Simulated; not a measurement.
YN (rock salt, Fm-3m), plane-wave PAW r²SCAN, all energies at zero smearing, with the estimated change up to a 700 eV cutoff added, with one set of potentials and settings (totals compare only within such a set). Cell of 2 atoms (1 N, 1 Y): -4248.481 eV.

```
element                reference phase  E (eV/atom)
-------  -----------------------------  -----------
N            Pa-3, 8 atoms in the cell    -384.8315
Y        P6_3/mmc, 2 atoms in the cell   -3859.7073
```

Formation energy per atom, worked out: (-4248.481 − 1×(-384.8315) − 1×(-3859.7073))/2 = -1.971 eV/atom (-190 kJ per mol of atoms), at 0 K, without zero-point energy or fitted corrections.

Measured, for comparison: ΔH_f (eV/atom) -1.55 [room temperature; 298 K; as given in Rico Friedrich, Stefano Curtarolo, The Journal of Chemical Physics (2024), arXiv:2310.18187] against -1.97. The calculation is for a static lattice.

The r²SCAN relaxation kept the symmetry of its start. No spin polarisation was allowed. The references are the lowest solids computed at this level, not always the standard phases (solids in place of the gases).

Potentials: the later of the program's two PAW sets.
